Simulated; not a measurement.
Bulk crystal (YC$_{2}$) after relaxation:

```
Y C
1.0
    -1.83844    1.83844    3.09703
     1.83844   -1.83844    3.09703
     1.83844    1.83844   -3.09703
Y C
1 2
Direct
  0.00000 0.00000 0.00000
  0.39504 0.39504 0.00000
  0.60496 0.60496 0.00000
```

Miller indices refer to the conventional cell of I4/mmm (No. 139), a = 3.677 Å, b = 3.677 Å, c = 6.194 Å, α = 90.00°, β = 90.00°, γ = 90.00°.

Computed with DFT PBE, scalar-relativistic, plane waves, PAW. Cutoff 420 eV, Gaussian smearing of 0.10 eV, no spin polarisation. A dipole correction acts along the normal.

The slab isn't stoichiometric, so its surface energy depends on the chemical potentials; it is given with the excess atoms taken from the element's standard state, a limit at which the compound may itself be unstable, so the figure can be too low.

A relaxed slab with low-index faces, about a nanometre thick, has these properties:

```
Surface energy with the excess atoms taken from the elements : 9.40 J/m²
Work function                                                : 6.70 eV
```

(1) Which low-index plane was cut, and which atoms end it?

Answers

(1) The (001) plane, with C in the top plane and C in the bottom one as cut, before relaxation. The planes from bottom to top: C, C, Y, C, C, Y, C, C, Y, C, C.

Time and hardware: 6 of the runs behind this (inputs of 2 to 11 atoms) took 2.5 to 58 s of wall time each (median 9.7 s), on one thread of Intel Xeon 6975P-C (Granite Rapids) or Intel Xeon Platinum 8375C (Ice Lake), where recorded. Some hosts were shared with other jobs. The program was a development build.
